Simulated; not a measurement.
According to r²SCAN in a plane-wave PAW code, TiSi₂ in the orthorhombic phase (Fddd; Si on 16f, Ti on 8a) relaxes to a = 4.775 Å, b = 8.226 Å, c = 8.530 Å. Its formation energy from the elements is -0.52 eV/atom, with no fitted shifts.

Electronic character: metallic (no gap).

The bulk modulus is 147 GPa. The highest mode at Γ lies at 438 cm^-1. Bader charges are Si -0.63, Ti +1.25 e.

Measured, for comparison: ΔH_f (eV/atom) -0.59 [room temperature; 298 K; as given in Amanda Wang, Ryan Kingsbury, Matthew McDermott et al., Scientific Reports (2021), doi:10.1038/s41598-021-94550-5] against -0.52. The calculation is for a static lattice.

Symmetry was held in the r²SCAN relaxation; of distortions, only those at the zone centre were tested. No spin polarisation was allowed. As this level gives no gap, phonon frequencies hold no LO–TO term and depend on the k-mesh and smearing (Fermi–Dirac, 0.1 eV here). The references are the lowest solids computed at this level, not always the standard phases.

Potentials: the later of the program's two PAW sets.
